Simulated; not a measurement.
In DFT-PBE with PAW potentials, Al in the fcc (Cu type) structure (Fm-3m) relaxes to a = 4.040 Å. Al has 12 nearest neighbours from 2.86 Å (cuboctahedral).

Electronic character: metallic (no gap).

The bulk modulus is 77.8 GPa. The relaxed-ion elastic constants in GPa are C11 = 114, C12 = 59.9, C44 = 37.2. The elastic constants imply a Debye temperature near 454 K.

Measured, for comparison: a (Å) 4.018 [static lattice; 0 K; as given in Daniel Mejia-Rodriguez, S. B. Trickey, Physical review. B. (2018), arXiv:1807.09216] against 4.040; B₀ (GPa) 80.8 [static lattice; 0 K; as given in H. Levämäki, M. P. J. Punkkinen, K. Kokko et al., Physical Review B (2014), arXiv:1402.3671] against 77.8; C11 (GPa) 114 [0 K or low temperature; 0 K; as given in Changle Li, Song Lu, Levente Vitos, Scripta Materialia (2021), arXiv:2102.01972] against 114. The calculation is for a static lattice.

Symmetry was held in the PBE relaxation. The volume moved by -40 % from the start of the relaxation. As this level gives no gap, shear constants depend on the k-mesh and smearing (Fermi–Dirac, 0.1 eV here).

Potentials: the later of the program's two PAW sets.
